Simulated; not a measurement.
Cr (bcc (W type)): measured values beside static-lattice DFT from the program (plane waves, PAW), each functional on its own relaxed cell.

Basis and source of the measured values:
- a, V: static lattice; 0 K; corrected for temperature and zero-point phonon effects; as given in H. Levämäki, M. P. J. Punkkinen, K. Kokko et al., Physical Review B (2014), arXiv:1402.3671
- B₀: static lattice; 0 K; corrected for temperature and zero-point phonon effects; sources disagree; as given in H. Levämäki, M. P. J. Punkkinen, K. Kokko et al., Physical Review B (2014), arXiv:1402.3671
- C11, C12, C44: 0 K or low temperature; 4 K; as given in Baptiste Bienvenu, Chu Chun Fu, Emmanuel Clouet, Acta Materialia (2020), arXiv:2105.09651

```json
[
 {"quantity": "a (Å)", "measured": "(withheld)", "PBE": "2.866", "PBEsol": "2.814", "r²SCAN": "2.962"},
 {"quantity": "V (Å³/atom)", "measured": "(withheld)", "PBE": "11.77", "PBEsol": "11.15", "r²SCAN": "12.99"},
 {"quantity": "B₀ (GPa)", "measured": "(withheld)", "PBE": "182", "PBEsol": "282", "r²SCAN": "108"},
 {"quantity": "C11 (GPa)", "measured": "(withheld)", "PBE": "–", "PBEsol": "534", "r²SCAN": "–"},
 {"quantity": "C12 (GPa)", "measured": "(withheld)", "PBE": "–", "PBEsol": "156", "r²SCAN": "–"},
 {"quantity": "C44 (GPa)", "measured": "(withheld)", "PBE": "–", "PBEsol": "105", "r²SCAN": "–"}
]
```

Question: Complete the blanks.

Answer: 
- a (Å), measured: 2.877
- V (Å³/atom), measured: 11.91
- B₀ (GPa), measured: 194
- C11 (GPa), measured: 394
- C12 (GPa), measured: 88.0
- C44 (GPa), measured: 104

Errors where the measurement is reduced to the static lattice: a: PBE -0.4 %, PBEsol -2.2 %, r²SCAN 2.9 %; V: PBE -1.2 %, PBEsol -6.4 %, r²SCAN 9.1 %.

Where the basis is not the static lattice, differences also hold thermal and zero-point effects, which the calculations leave out.

Spin orders computed, not proven ground states: Cr, bcc (W type) with PBE antiferromagnetic; Cr, bcc (W type) with r²SCAN antiferromagnetic. Began spin-polarised and lost the moments: Cr, bcc (W type) with PBEsol. All cells were relaxed under the symmetry of their starts (and spin orders); stability against distortions was not tested throughout.

Potentials: the earlier of the program's two PAW sets. The files were generated under PBE; for other functionals the program regenerates the frozen cores, and for LDA and PBEsol the local potential too.

The program is a plane-wave DFT code.
